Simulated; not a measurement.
# BHO (singlet): trial inputs and their diagnosis at distance B1–O2 = 1.272 Å

3 inputs are run for BHO (singlet) as typed; the log has to tell whether the result can be used and what must change.

Computed with an electronic-structure code, Gaussian basis. Level: the settings change from run to run.

24 further runs of the same task are left out: 8 for a known fault of the program, 13 that didn't finish, 3 set aside as unsound or not needed. Runs told in other sessions of the task aren't counted.

## Step 1: The system

The geometry derives from a PBE0/def2-TZVP stationary point (not a proven minimum). One bond is set to the value named and the two fragments are kept rigid.

3 atoms, charge 0, spin multiplicity 1.

Atoms are counted from 1 here; the program's logs count them from 0.

Bond lengths: B1–O2 1.272 Å, O2–H3 0.952 Å. Angles: B1–O2–H3 180.0°.

## Step 2: Input 1

in.yaml

```yaml
crystal:
  periodic: [false, false, false]
  atoms:
    - {symbol: B, position_ang: [0.000000, 0.000000, 1.165459]}
    - {symbol: O, position_ang: [0.000000, 0.000000, -0.106612]}
    - {symbol: H, position_ang: [0.000000, 0.000000, -1.058847]}
basis:
  gaussian: {orbitals: 6-31G}
correlation: {method: fic_nevpt4_sd, electrons: outside_noble_gas, active_space: {window: {electrons: 6, orbitals: 3}, states: [{multiplicity: 1, weights: [0.5, 1, 1]}]}}
```

Command:

```
> dft run in.yaml --threads 1 --pin off --events-out ev --progress --plain --max-ram 2393MiB
```

The log of the run:

```text
Functional definition: HF
  name "HF"
  cite "Fock, Z. Phys. 61, 126 (1930) doi:10.1007/BF01340294"
  parent pbe
  exchange = exact_x
  correlation = 0
386 factors; integrals over basis functions are off by at most 1.1e-7 eV
mean field evaluation 1: about -2721.3504 eV, gradient 2.6e1 eV
mean field evaluation 2: about -2721.3524 eV, gradient 2.6e1 eV
mean field evaluation 4: about -2722.5947 eV, gradient 1.5e0 eV
mean field evaluation 8: about -2722.6055 eV, gradient 4.5e-4 eV
mean field -2722.60550361 eV, -100.0539068092 hartree, gradient 1.8e-6 eV, S^2 0.000000; 0 other end points of the search recorded, 0 dependent functions left out
reference -2722.60550361 eV, -100.0539068092 hartree; 7, 7 occupied and 13, 13 virtual orbitals, 386 factors
Error: 3 states are sought, and the space of determinants holds 1 states of this symmetry and spin
```

It took 0.12 s on 1 thread of Intel Xeon at 2.60GHz, shared host.

**Diagnosis.** The run stopped with an error. It says: «3 states are sought, and the space of determinants holds 1 states of this symmetry and spin». Cure: ask for fewer states or enlarge the space.

## Step 3: Input 2

in.yaml

```yaml
crystal:
  periodic: [false, false, false]
  atoms:
    - {symbol: B, position_ang: [0.000000, 0.000000, 1.165459]}
    - {symbol: O, position_ang: [0.000000, 0.000000, -0.106612]}
    - {symbol: H, position_ang: [0.000000, 0.000000, -1.058847]}
basis:
  gaussian: {orbitals: STO-3G}
correlation: {active_space: {ras: {orbitals: [5, 0, 4], electrons: 7, max_holes: 2, max_particles: 2}, fixed_orbitals: true}}
```

Same command.

The log of the run:

```text
Functional definition: HF
  name "HF"
  cite "Fock, Z. Phys. 61, 126 (1930) doi:10.1007/BF01340294"
  parent pbe
  exchange = exact_x
  correlation = 0
145 factors; integrals over basis functions are off by at most 8.2e-5 eV
mean field evaluation 1: about -2685.5134 eV, gradient 1.2e1 eV
mean field evaluation 2: about -2685.5457 eV, gradient 1.2e1 eV
mean field evaluation 4: about -2685.9800 eV, gradient 8.8e-1 eV
mean field evaluation 8: about -2685.9835 eV, gradient 1.4e-6 eV
mean field -2685.98346126 eV, -98.7080715765 hartree, gradient 4.8e-7 eV, S^2 0.000000; 0 other end points of the search recorded, 0 dependent functions left out
reference -2685.98346126 eV, -98.7080715765 hartree; 7, 7 occupied and 4, 4 virtual orbitals, 145 factors
Error: 7 electrons in 9 orbitals form no window around the highest filled level of the reference
```

It took 0.06 s on 1 thread of Intel Xeon at 2.60GHz, shared host.

Diagnosis: The run stopped with an error. The electron count of the restricted space is wrong. Cure: count the correlated electrons again.

## Step 4: Input 3

in.yaml

```yaml
crystal:
  periodic: [false, false, false]
  atoms:
    - {symbol: B, position_ang: [0.000000, 0.000000, 2.202368]}
    - {symbol: O, position_ang: [0.000000, 0.000000, -0.201465]}
    - {symbol: H, position_ang: [0.000000, 0.000000, -2.000903]}
basis:
  gaussian: {orbitals: "6-31G*"}
magnetization: {spin_polarized: false}
hamiltonian: {pseudopotentials: {relativity: scalar}}
correlation: {method: bccd_t, electrons: valence}
scf: {lower_state_search: off}
```

The command is unchanged.

The log of the run, cut to the lines that bear on the results:

```text
Functional definition: HF
  name "HF"
  cite "Fock, Z. Phys. 61, 126 (1930) doi:10.1007/BF01340294"
  parent pbe
[...]
296 factors; integrals over basis functions are off by at most 5.1e-4 eV
[...]
mean field -2713.82154768 eV, -99.7311023830 hartree, gradient 2.0e-6 eV, S^2 0.000000; 0 other end points of the search recorded, 0 dependent functions left out
2 core orbitals not correlated: weight in the atoms' cores, before any rotation towards them, 1.000 or more for the frozen orbitals, at most 0.000 for the correlated occupied ones
reference -2713.82154768 eV, -99.7311023830 hartree; 5, 5 occupied and 25, 25 virtual orbitals, 296 factors
second order -7.20747189 eV of doubles, -0.00000000 eV of singles
cycle   1  -7.26644841 eV  change   -5.9e-2 eV  update   2.2e-1
[...]
cycle  18  -8.24009546 eV  change   -9.4e-7 eV  update   5.6e-6
perturbative correction -1.01760730 eV, -0.0373963784 hartree
Total energy: -2723.07925044 eV, -100.0713166843 hartree
Relativity: scalar
Checks for a lower state left out: stability, starts, cluster_reference, orbital_swaps, neighbouring_geometries, increment
```

Run time: 0.39 s. Hardware: 1 thread of Intel Xeon at 2.60GHz, shared host.

Diagnosis: The run converged, which proves nothing about the input. The coordinates are scaled by the bohr-ångström factor. The shortest distance is 1.80 Å, against 0.95 Å in the geometry of step 1. Its energy belongs to another geometry. Cure: restore the coordinates in ångström.

## Step 5: How the runs ended

```tsv
input	level	ended	cause	time
1	NEVPT4(SD)(6,3)/6-31G	stopped by an error	3 states are sought, and the space of determinants holds 1 states of this symmetry and spin	0.12 s
2	CISD/STO-3G	stopped by an error	the electron count of the restricted space is wrong	0.06 s
3	BCCD(T) on RHF/6-31G*	converged	the coordinates are scaled by the bohr-ångström factor	0.39 s
```

2 stopped by an error, 1 converged. The input that converges on a wrong geometry or spin is the dangerous one: no error points at it, so geometry and ⟨S²⟩ have to be checked.
